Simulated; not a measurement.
**AlH₃O (triplet): B3LYP, r2SCAN0, wB97M-V over a scan of the distance Al1–H4 along a hydrogen transfer, cc-pVDZ**

How well do these functionals follow the top wave-function level for AlH₃O (triplet) over a scan of the distance Al1–H4 along a hydrogen transfer?

Computed with an electronic-structure code, Gaussian basis. Level: cc-pVDZ, all electrons in the functionals.

Plan: B3LYP, r2SCAN0, wB97M-V, at 1.475 Å; 1.586 Å; 1.641 Å; 1.697 Å; 1.753 Å; 1.808 Å; 1.864 Å; 1.919 Å; 1.975 Å.

13 further runs of the same task are left out: 9 for a known fault of the program, 1 for a mislabelled method, 3 that didn't finish.

**1. The geometry**

The geometry derives from fragments relaxed apart (PBE0/def2-TZVP) and kept rigid, so it is no stationary point. A hydrogen atom is moved between rigid fragments.

5 atoms, charge 0, spin multiplicity 3.

Atoms are counted from 1 here; the program's logs count them from 0.

Bond lengths: Al1–H2 1.586 Å, Al1–H3 1.586 Å, Al1–H4 1.586 Å. Angles: H2–Al1–H3 120.0°, H2–Al1–H4 120.0°, H3–Al1–H4 120.0°.

No dispersion term is added; wB97M-V holds VV10 nonlocal correlation. B3LYP takes the VWN-RPA correlation.

The geometry shown and the zero of energy belong to the point 1.586 Å. The yardstick, UCCSDT(Q), and other wave-function levels (R restricted, U unrestricted, valence and pair active spaces) come from earlier runs.

**2. B3LYP, 1.475 Å**

in.yaml reads:

```yaml
crystal:
  periodic: [false, false, false]
  atoms:
    - {symbol: Al, position_ang: [-1.028730, 0.000000, 0.000000]}
    - {symbol: H, position_ang: [-1.821654, 1.373384, 0.000000]}
    - {symbol: H, position_ang: [-1.821654, -1.373384, 0.000000]}
    - {symbol: H, position_ang: [0.446270, 0.000000, 0.000000]}
    - {symbol: O, position_ang: [1.936270, 0.000000, 0.000000]}
basis:
  gaussian: {orbitals: cc-pVDZ}
magnetization: {spin_polarized: true, initial_magnetization: 2}
hamiltonian: {xc: {name: B3LYP}}
```

Started as:

```sh
> dft run in.yaml --threads 1 --pin off --events-out ev --progress --plain --max-ram 2393MiB
```

What it wrote, cut to the lines that bear on the results:

```text
Functional definition: B3LYP
  name "B3LYP"
  cite "Stephens, Devlin, Chabalowski & Frisch, J. Phys. Chem. 98, 11623 (1994) doi:10.1021/j100096a001"
  cite "Becke, Phys. Rev. A 38, 3098 (1988) doi:10.1103/PhysRevA.38.3098"
  cite "Lee, Yang & Parr, Phys. Rev. B 37, 785 (1988) doi:10.1103/PhysRevB.37.785"
  cite "Vosko, Wilk & Nusair, Can. J. Phys. 58, 1200 (1980) doi:10.1139/p80-159"
[...]
435 factors; integrals over basis functions are off by at most 1.5e-3 eV
[...]
mean field -8688.13407959 eV, -319.2830383961 hartree, gradient 9.0e-6 eV, S^2 2.006076; 2 other end points of the search recorded, 0 dependent functions left out
reference -8688.13429804 eV, -319.2830464241 hartree; 13, 11 occupied and 34, 36 virtual orbitals, 435 factors
Total energy: -8688.13429804 eV, -319.2830464241 hartree
```

Run time: 1.1 s. Hardware: 1 thread of AMD EPYC 9R45, shared host.

From the report: ⟨S²⟩ of the determinant 2.006 (pure triplet: 2.00).

**3. B3LYP, 1.586 Å**

in.yaml reads:

```yaml
crystal:
  periodic: [false, false, false]
  atoms:
    - {symbol: Al, position_ang: [-1.031159, 0.000000, 0.000000]}
    - {symbol: H, position_ang: [-1.824083, 1.373384, 0.000000]}
    - {symbol: H, position_ang: [-1.824083, -1.373384, 0.000000]}
    - {symbol: H, position_ang: [0.554688, 0.000000, 0.000000]}
    - {symbol: O, position_ang: [1.933841, 0.000000, 0.000000]}
basis:
  gaussian: {orbitals: cc-pVDZ}
magnetization: {spin_polarized: true, initial_magnetization: 2}
hamiltonian: {xc: {name: B3LYP}}
```

Launched as before.

What it wrote, cut to the lines that bear on the results:

```text
Functional definition: B3LYP
  name "B3LYP"
  cite "Stephens, Devlin, Chabalowski & Frisch, J. Phys. Chem. 98, 11623 (1994) doi:10.1021/j100096a001"
  cite "Becke, Phys. Rev. A 38, 3098 (1988) doi:10.1103/PhysRevA.38.3098"
  cite "Lee, Yang & Parr, Phys. Rev. B 37, 785 (1988) doi:10.1103/PhysRevB.37.785"
  cite "Vosko, Wilk & Nusair, Can. J. Phys. 58, 1200 (1980) doi:10.1139/p80-159"
[...]
439 factors; integrals over basis functions are off by at most 1.3e-3 eV
[...]
mean field -8688.32807111 eV, -319.2901674531 hartree, gradient 4.6e-6 eV, S^2 2.007708; 1 other end points of the search recorded, 0 dependent functions left out
reference -8688.32829081 eV, -319.2901755269 hartree; 13, 11 occupied and 34, 36 virtual orbitals, 439 factors
Total energy: -8688.32829081 eV, -319.2901755269 hartree
```

Run time: 1.1 s. Hardware: 1 thread of AMD EPYC 9R45, shared host.

From the report: ⟨S²⟩ of the determinant 2.008 (pure triplet: 2.00).

**4. B3LYP, 1.641 Å**

in.yaml reads:

```yaml
crystal:
  periodic: [false, false, false]
  atoms:
    - {symbol: Al, position_ang: [-1.032367, 0.000000, 0.000000]}
    - {symbol: H, position_ang: [-1.825291, 1.373384, 0.000000]}
    - {symbol: H, position_ang: [-1.825291, -1.373384, 0.000000]}
    - {symbol: H, position_ang: [0.608633, 0.000000, 0.000000]}
    - {symbol: O, position_ang: [1.932633, 0.000000, 0.000000]}
basis:
  gaussian: {orbitals: cc-pVDZ}
magnetization: {spin_polarized: true, initial_magnetization: 2}
hamiltonian: {xc: {name: B3LYP}}
```

Launched as before.

What it wrote, cut to the lines that bear on the results:

```text
Functional definition: B3LYP
  name "B3LYP"
  cite "Stephens, Devlin, Chabalowski & Frisch, J. Phys. Chem. 98, 11623 (1994) doi:10.1021/j100096a001"
  cite "Becke, Phys. Rev. A 38, 3098 (1988) doi:10.1103/PhysRevA.38.3098"
  cite "Lee, Yang & Parr, Phys. Rev. B 37, 785 (1988) doi:10.1103/PhysRevB.37.785"
  cite "Vosko, Wilk & Nusair, Can. J. Phys. 58, 1200 (1980) doi:10.1139/p80-159"
[...]
439 factors; integrals over basis functions are off by at most 1.2e-3 eV
[...]
mean field -8688.39867371 eV, -319.2927620506 hartree, gradient 4.7e-6 eV, S^2 2.008301; 1 other end points of the search recorded, 0 dependent functions left out
reference -8688.39889452 eV, -319.2927701651 hartree; 13, 11 occupied and 34, 36 virtual orbitals, 439 factors
Total energy: -8688.39889452 eV, -319.2927701651 hartree
```

Wall time 1.1 s (1 thread of AMD EPYC 9R45, shared host).

From the report: ⟨S²⟩ of the determinant 2.008 (pure triplet: 2.00).

From 1.586 Å: -6.8 kJ/mol.

**5. B3LYP, 1.697 Å**

in.yaml reads:

```yaml
crystal:
  periodic: [false, false, false]
  atoms:
    - {symbol: Al, position_ang: [-1.033594, 0.000000, 0.000000]}
    - {symbol: H, position_ang: [-1.826518, 1.373384, 0.000000]}
    - {symbol: H, position_ang: [-1.826518, -1.373384, 0.000000]}
    - {symbol: H, position_ang: [0.663406, 0.000000, 0.000000]}
    - {symbol: O, position_ang: [1.931406, 0.000000, 0.000000]}
basis:
  gaussian: {orbitals: cc-pVDZ}
magnetization: {spin_polarized: true, initial_magnetization: 2}
hamiltonian: {xc: {name: B3LYP}}
```

Same command.

What it wrote, cut to the lines that bear on the results:

```text
Functional definition: B3LYP
  name "B3LYP"
  cite "Stephens, Devlin, Chabalowski & Frisch, J. Phys. Chem. 98, 11623 (1994) doi:10.1021/j100096a001"
  cite "Becke, Phys. Rev. A 38, 3098 (1988) doi:10.1103/PhysRevA.38.3098"
  cite "Lee, Yang & Parr, Phys. Rev. B 37, 785 (1988) doi:10.1103/PhysRevB.37.785"
  cite "Vosko, Wilk & Nusair, Can. J. Phys. 58, 1200 (1980) doi:10.1139/p80-159"
[...]
439 factors; integrals over basis functions are off by at most 1.0e-3 eV
[...]
mean field -8688.47076598 eV, -319.2954113929 hartree, gradient 4.4e-6 eV, S^2 2.008450; 1 other end points of the search recorded, 0 dependent functions left out
reference -8688.47098812 eV, -319.2954195561 hartree; 13, 11 occupied and 34, 36 virtual orbitals, 439 factors
Total energy: -8688.47098812 eV, -319.2954195561 hartree
```

It took 1.1 s on 1 thread of AMD EPYC 9R45, shared host.

From the report: ⟨S²⟩ of the determinant 2.008 (pure triplet: 2.00).

From 1.586 Å: -13.8 kJ/mol.

**6. B3LYP, 1.753 Å**

in.yaml reads:

```yaml
crystal:
  periodic: [false, false, false]
  atoms:
    - {symbol: Al, position_ang: [-1.034821, 0.000000, 0.000000]}
    - {symbol: H, position_ang: [-1.827745, 1.373384, 0.000000]}
    - {symbol: H, position_ang: [-1.827745, -1.373384, 0.000000]}
    - {symbol: H, position_ang: [0.718179, 0.000000, 0.000000]}
    - {symbol: O, position_ang: [1.930179, 0.000000, 0.000000]}
basis:
  gaussian: {orbitals: cc-pVDZ}
magnetization: {spin_polarized: true, initial_magnetization: 2}
hamiltonian: {xc: {name: B3LYP}}
```

Launched as before.

What it wrote, cut to the lines that bear on the results:

```text
Functional definition: B3LYP
  name "B3LYP"
  cite "Stephens, Devlin, Chabalowski & Frisch, J. Phys. Chem. 98, 11623 (1994) doi:10.1021/j100096a001"
  cite "Becke, Phys. Rev. A 38, 3098 (1988) doi:10.1103/PhysRevA.38.3098"
  cite "Lee, Yang & Parr, Phys. Rev. B 37, 785 (1988) doi:10.1103/PhysRevB.37.785"
  cite "Vosko, Wilk & Nusair, Can. J. Phys. 58, 1200 (1980) doi:10.1139/p80-159"
[...]
438 factors; integrals over basis functions are off by at most 1.9e-3 eV
[...]
mean field -8688.55081642 eV, -319.2983531922 hartree, gradient 3.9e-6 eV, S^2 2.008023; 1 other end points of the search recorded, 0 dependent functions left out
reference -8688.55103986 eV, -319.2983614036 hartree; 13, 11 occupied and 34, 36 virtual orbitals, 438 factors
Total energy: -8688.55103986 eV, -319.2983614036 hartree
```

It took 1.1 s on 1 thread of AMD EPYC 9R45, shared host.

From the report: ⟨S²⟩ of the determinant 2.008 (pure triplet: 2.00).

From 1.586 Å: -21.5 kJ/mol.

**7. B3LYP, 1.808 Å**

in.yaml reads:

```yaml
crystal:
  periodic: [false, false, false]
  atoms:
    - {symbol: Al, position_ang: [-1.036026, 0.000000, 0.000000]}
    - {symbol: H, position_ang: [-1.828950, 1.373384, 0.000000]}
    - {symbol: H, position_ang: [-1.828950, -1.373384, 0.000000]}
    - {symbol: H, position_ang: [0.771974, 0.000000, 0.000000]}
    - {symbol: O, position_ang: [1.928974, 0.000000, 0.000000]}
basis:
  gaussian: {orbitals: cc-pVDZ}
magnetization: {spin_polarized: true, initial_magnetization: 2}
hamiltonian: {xc: {name: B3LYP}}
```

Launched as before.

What it wrote, cut to the lines that bear on the results:

```text
Functional definition: B3LYP
  name "B3LYP"
  cite "Stephens, Devlin, Chabalowski & Frisch, J. Phys. Chem. 98, 11623 (1994) doi:10.1021/j100096a001"
  cite "Becke, Phys. Rev. A 38, 3098 (1988) doi:10.1103/PhysRevA.38.3098"
  cite "Lee, Yang & Parr, Phys. Rev. B 37, 785 (1988) doi:10.1103/PhysRevB.37.785"
  cite "Vosko, Wilk & Nusair, Can. J. Phys. 58, 1200 (1980) doi:10.1139/p80-159"
[...]
437 factors; integrals over basis functions are off by at most 2.0e-3 eV
[...]
mean field -8688.63680105 eV, -319.3015130689 hartree, gradient 1.0e-5 eV, S^2 2.007154; 1 other end points of the search recorded, 0 dependent functions left out
reference -8688.63702558 eV, -319.3015213205 hartree; 13, 11 occupied and 34, 36 virtual orbitals, 437 factors
Total energy: -8688.63702558 eV, -319.3015213205 hartree
```

Wall time 1.2 s (1 thread of AMD EPYC 9R45, shared host).

From the report: ⟨S²⟩ of the determinant 2.007 (pure triplet: 2.00).

From 1.586 Å: -29.8 kJ/mol.

**8. B3LYP, 1.864 Å**

in.yaml reads:

```yaml
crystal:
  periodic: [false, false, false]
  atoms:
    - {symbol: Al, position_ang: [-1.037253, 0.000000, 0.000000]}
    - {symbol: H, position_ang: [-1.830177, 1.373384, 0.000000]}
    - {symbol: H, position_ang: [-1.830177, -1.373384, 0.000000]}
    - {symbol: H, position_ang: [0.826747, 0.000000, 0.000000]}
    - {symbol: O, position_ang: [1.927747, 0.000000, 0.000000]}
basis:
  gaussian: {orbitals: cc-pVDZ}
magnetization: {spin_polarized: true, initial_magnetization: 2}
hamiltonian: {xc: {name: B3LYP}}
```

Launched as before.

What it wrote, cut to the lines that bear on the results:

```text
Functional definition: B3LYP
  name "B3LYP"
  cite "Stephens, Devlin, Chabalowski & Frisch, J. Phys. Chem. 98, 11623 (1994) doi:10.1021/j100096a001"
  cite "Becke, Phys. Rev. A 38, 3098 (1988) doi:10.1103/PhysRevA.38.3098"
  cite "Lee, Yang & Parr, Phys. Rev. B 37, 785 (1988) doi:10.1103/PhysRevB.37.785"
  cite "Vosko, Wilk & Nusair, Can. J. Phys. 58, 1200 (1980) doi:10.1139/p80-159"
[...]
437 factors; integrals over basis functions are off by at most 1.9e-3 eV
[...]
mean field -8688.72138156 eV, -319.3046213454 hartree, gradient 9.7e-6 eV, S^2 2.006091; 1 other end points of the search recorded, 0 dependent functions left out
reference -8688.72160693 eV, -319.3046296278 hartree; 13, 11 occupied and 34, 36 virtual orbitals, 437 factors
Total energy: -8688.72160693 eV, -319.3046296278 hartree
```

Wall time 1 s (1 thread of AMD EPYC 9R45, shared host).

From the report: ⟨S²⟩ of the determinant 2.006 (pure triplet: 2.00).

From 1.586 Å: -37.9 kJ/mol.

**9. B3LYP, 1.919 Å**

in.yaml reads:

```yaml
crystal:
  periodic: [false, false, false]
  atoms:
    - {symbol: Al, position_ang: [-1.038458, 0.000000, 0.000000]}
    - {symbol: H, position_ang: [-1.831382, 1.373384, 0.000000]}
    - {symbol: H, position_ang: [-1.831382, -1.373384, 0.000000]}
    - {symbol: H, position_ang: [0.880542, 0.000000, 0.000000]}
    - {symbol: O, position_ang: [1.926542, 0.000000, 0.000000]}
basis:
  gaussian: {orbitals: cc-pVDZ}
magnetization: {spin_polarized: true, initial_magnetization: 2}
hamiltonian: {xc: {name: B3LYP}}
```

Launched as before.

What it wrote, cut to the lines that bear on the results:

```text
Functional definition: B3LYP
  name "B3LYP"
  cite "Stephens, Devlin, Chabalowski & Frisch, J. Phys. Chem. 98, 11623 (1994) doi:10.1021/j100096a001"
  cite "Becke, Phys. Rev. A 38, 3098 (1988) doi:10.1103/PhysRevA.38.3098"
  cite "Lee, Yang & Parr, Phys. Rev. B 37, 785 (1988) doi:10.1103/PhysRevB.37.785"
  cite "Vosko, Wilk & Nusair, Can. J. Phys. 58, 1200 (1980) doi:10.1139/p80-159"
[...]
437 factors; integrals over basis functions are off by at most 1.6e-3 eV
[...]
mean field -8688.78015741 eV, -319.3067813182 hartree, gradient 6.1e-6 eV, S^2 2.005134; 1 other end points of the search recorded, 0 dependent functions left out
reference -8688.78038337 eV, -319.3067896222 hartree; 13, 11 occupied and 34, 36 virtual orbitals, 437 factors
Total energy: -8688.78038337 eV, -319.3067896222 hartree
```

Run time: 1 s. Hardware: 1 thread of AMD EPYC 9R45, shared host.

From the report: ⟨S²⟩ of the determinant 2.005 (pure triplet: 2.00).

From 1.586 Å: -43.6 kJ/mol.

**10. B3LYP, 1.975 Å**

in.yaml reads:

```yaml
crystal:
  periodic: [false, false, false]
  atoms:
    - {symbol: Al, position_ang: [-1.039685, 0.000000, 0.000000]}
    - {symbol: H, position_ang: [-1.832609, 1.373384, 0.000000]}
    - {symbol: H, position_ang: [-1.832609, -1.373384, 0.000000]}
    - {symbol: H, position_ang: [0.935315, 0.000000, 0.000000]}
    - {symbol: O, position_ang: [1.925315, 0.000000, 0.000000]}
basis:
  gaussian: {orbitals: cc-pVDZ}
magnetization: {spin_polarized: true, initial_magnetization: 2}
hamiltonian: {xc: {name: B3LYP}}
```

Launched as before.

What it wrote, cut to the lines that bear on the results:

```text
Functional definition: B3LYP
  name "B3LYP"
  cite "Stephens, Devlin, Chabalowski & Frisch, J. Phys. Chem. 98, 11623 (1994) doi:10.1021/j100096a001"
  cite "Becke, Phys. Rev. A 38, 3098 (1988) doi:10.1103/PhysRevA.38.3098"
  cite "Lee, Yang & Parr, Phys. Rev. B 37, 785 (1988) doi:10.1103/PhysRevB.37.785"
  cite "Vosko, Wilk & Nusair, Can. J. Phys. 58, 1200 (1980) doi:10.1139/p80-159"
[...]
437 factors; integrals over basis functions are off by at most 1.4e-3 eV
[...]
mean field -8688.78060942 eV, -319.3067979290 hartree, gradient 6.3e-6 eV, S^2 2.004383; 1 other end points of the search recorded, 0 dependent functions left out
reference -8688.78083579 eV, -319.3068062481 hartree; 13, 11 occupied and 34, 36 virtual orbitals, 437 factors
Total energy: -8688.78083579 eV, -319.3068062481 hartree
```

Run time: 1.2 s. Hardware: 1 thread of AMD EPYC 9R45, shared host.

From the report: ⟨S²⟩ of the determinant 2.004 (pure triplet: 2.00).

From 1.586 Å: -43.7 kJ/mol.

**11. r2SCAN0, 1.475 Å**

in.yaml reads:

```yaml
crystal:
  periodic: [false, false, false]
  atoms:
    - {symbol: Al, position_ang: [-1.028730, 0.000000, 0.000000]}
    - {symbol: H, position_ang: [-1.821654, 1.373384, 0.000000]}
    - {symbol: H, position_ang: [-1.821654, -1.373384, 0.000000]}
    - {symbol: H, position_ang: [0.446270, 0.000000, 0.000000]}
    - {symbol: O, position_ang: [1.936270, 0.000000, 0.000000]}
basis:
  gaussian: {orbitals: cc-pVDZ}
magnetization: {spin_polarized: true, initial_magnetization: 2}
hamiltonian: {xc: {name: r2SCAN0}}
```

Same command.

What it wrote, cut to the lines that bear on the results:

```text
Functional definition: r2SCAN0
  name "r2SCAN0"
  cite "Bursch, Neugebauer, Ehlert & Grimme, J. Chem. Phys. 156, 134105 (2022) doi:10.1063/5.0086040"
  cite "Furness, Kaplan, Ning, Perdew & Sun, J. Phys. Chem. Lett. 11, 8208 (2020) doi:10.1021/acs.jpclett.0c02405"
  cite "Furness, Kaplan, Ning, Perdew & Sun, J. Phys. Chem. Lett. 11, 9248 (2020) doi:10.1021/acs.jpclett.0c03077"
  parent r2scan
[...]
435 factors; integrals over basis functions are off by at most 1.5e-3 eV
[...]
mean field -8685.25160945 eV, -319.1771095725 hartree, gradient 2.1e-6 eV, S^2 2.010328; 2 other end points of the search recorded, 0 dependent functions left out
reference -8685.25162070 eV, -319.1771099856 hartree; 13, 11 occupied and 34, 36 virtual orbitals, 435 factors
Total energy: -8685.25162070 eV, -319.1771099856 hartree
```

Wall time 2.2 s (1 thread of AMD EPYC 9R45, shared host).

From the report: ⟨S²⟩ of the determinant 2.010 (pure triplet: 2.00).

**12. r2SCAN0, 1.586 Å**

in.yaml reads:

```yaml
crystal:
  periodic: [false, false, false]
  atoms:
    - {symbol: Al, position_ang: [-1.031159, 0.000000, 0.000000]}
    - {symbol: H, position_ang: [-1.824083, 1.373384, 0.000000]}
    - {symbol: H, position_ang: [-1.824083, -1.373384, 0.000000]}
    - {symbol: H, position_ang: [0.554688, 0.000000, 0.000000]}
    - {symbol: O, position_ang: [1.933841, 0.000000, 0.000000]}
basis:
  gaussian: {orbitals: cc-pVDZ}
magnetization: {spin_polarized: true, initial_magnetization: 2}
hamiltonian: {xc: {name: r2SCAN0}}
```

The command is unchanged.

What it wrote, cut to the lines that bear on the results:

```text
Functional definition: r2SCAN0
  name "r2SCAN0"
  cite "Bursch, Neugebauer, Ehlert & Grimme, J. Chem. Phys. 156, 134105 (2022) doi:10.1063/5.0086040"
  cite "Furness, Kaplan, Ning, Perdew & Sun, J. Phys. Chem. Lett. 11, 8208 (2020) doi:10.1021/acs.jpclett.0c02405"
  cite "Furness, Kaplan, Ning, Perdew & Sun, J. Phys. Chem. Lett. 11, 9248 (2020) doi:10.1021/acs.jpclett.0c03077"
  parent r2scan
[...]
439 factors; integrals over basis functions are off by at most 1.3e-3 eV
[...]
mean field -8685.44650039 eV, -319.1842716823 hartree, gradient 4.1e-6 eV, S^2 2.013663; 1 other end points of the search recorded, 0 dependent functions left out
reference -8685.44651170 eV, -319.1842720980 hartree; 13, 11 occupied and 34, 36 virtual orbitals, 439 factors
Total energy: -8685.44651170 eV, -319.1842720980 hartree
```

It took 2.1 s on 1 thread of AMD EPYC 9R45, shared host.

From the report: ⟨S²⟩ of the determinant 2.014 (pure triplet: 2.00).

**13. r2SCAN0, 1.641 Å**

in.yaml reads:

```yaml
crystal:
  periodic: [false, false, false]
  atoms:
    - {symbol: Al, position_ang: [-1.032367, 0.000000, 0.000000]}
    - {symbol: H, position_ang: [-1.825291, 1.373384, 0.000000]}
    - {symbol: H, position_ang: [-1.825291, -1.373384, 0.000000]}
    - {symbol: H, position_ang: [0.608633, 0.000000, 0.000000]}
    - {symbol: O, position_ang: [1.932633, 0.000000, 0.000000]}
basis:
  gaussian: {orbitals: cc-pVDZ}
magnetization: {spin_polarized: true, initial_magnetization: 2}
hamiltonian: {xc: {name: r2SCAN0}}
```

Same command.

What it wrote, cut to the lines that bear on the results:

```text
Functional definition: r2SCAN0
  name "r2SCAN0"
  cite "Bursch, Neugebauer, Ehlert & Grimme, J. Chem. Phys. 156, 134105 (2022) doi:10.1063/5.0086040"
  cite "Furness, Kaplan, Ning, Perdew & Sun, J. Phys. Chem. Lett. 11, 8208 (2020) doi:10.1021/acs.jpclett.0c02405"
  cite "Furness, Kaplan, Ning, Perdew & Sun, J. Phys. Chem. Lett. 11, 9248 (2020) doi:10.1021/acs.jpclett.0c03077"
  parent r2scan
[...]
439 factors; integrals over basis functions are off by at most 1.2e-3 eV
[...]
mean field -8685.52068179 eV, -319.1869977986 hartree, gradient 6.1e-6 eV, S^2 2.014880; 1 other end points of the search recorded, 0 dependent functions left out
reference -8685.52069316 eV, -319.1869982163 hartree; 13, 11 occupied and 34, 36 virtual orbitals, 439 factors
Total energy: -8685.52069316 eV, -319.1869982163 hartree
```

Wall time 2.2 s (1 thread of AMD EPYC 9R45, shared host).

From the report: ⟨S²⟩ of the determinant 2.015 (pure triplet: 2.00).

From 1.586 Å: -7.2 kJ/mol.

**14. r2SCAN0, 1.697 Å**

in.yaml reads:

```yaml
crystal:
  periodic: [false, false, false]
  atoms:
    - {symbol: Al, position_ang: [-1.033594, 0.000000, 0.000000]}
    - {symbol: H, position_ang: [-1.826518, 1.373384, 0.000000]}
    - {symbol: H, position_ang: [-1.826518, -1.373384, 0.000000]}
    - {symbol: H, position_ang: [0.663406, 0.000000, 0.000000]}
    - {symbol: O, position_ang: [1.931406, 0.000000, 0.000000]}
basis:
  gaussian: {orbitals: cc-pVDZ}
magnetization: {spin_polarized: true, initial_magnetization: 2}
hamiltonian: {xc: {name: r2SCAN0}}
```

Same command.

What it wrote, cut to the lines that bear on the results:

```text
Functional definition: r2SCAN0
  name "r2SCAN0"
  cite "Bursch, Neugebauer, Ehlert & Grimme, J. Chem. Phys. 156, 134105 (2022) doi:10.1063/5.0086040"
  cite "Furness, Kaplan, Ning, Perdew & Sun, J. Phys. Chem. Lett. 11, 8208 (2020) doi:10.1021/acs.jpclett.0c02405"
  cite "Furness, Kaplan, Ning, Perdew & Sun, J. Phys. Chem. Lett. 11, 9248 (2020) doi:10.1021/acs.jpclett.0c03077"
  parent r2scan
[...]
439 factors; integrals over basis functions are off by at most 1.0e-3 eV
[...]
mean field -8685.60047864 eV, -319.1899302784 hartree, gradient 8.6e-6 eV, S^2 2.015207; 1 other end points of the search recorded, 0 dependent functions left out
reference -8685.60049008 eV, -319.1899306991 hartree; 13, 11 occupied and 34, 36 virtual orbitals, 439 factors
Total energy: -8685.60049008 eV, -319.1899306991 hartree
```

Wall time 2.1 s (1 thread of AMD EPYC 9R45, shared host).

From the report: ⟨S²⟩ of the determinant 2.015 (pure triplet: 2.00).

From 1.586 Å: -14.9 kJ/mol.

[end of part 1 of 3]
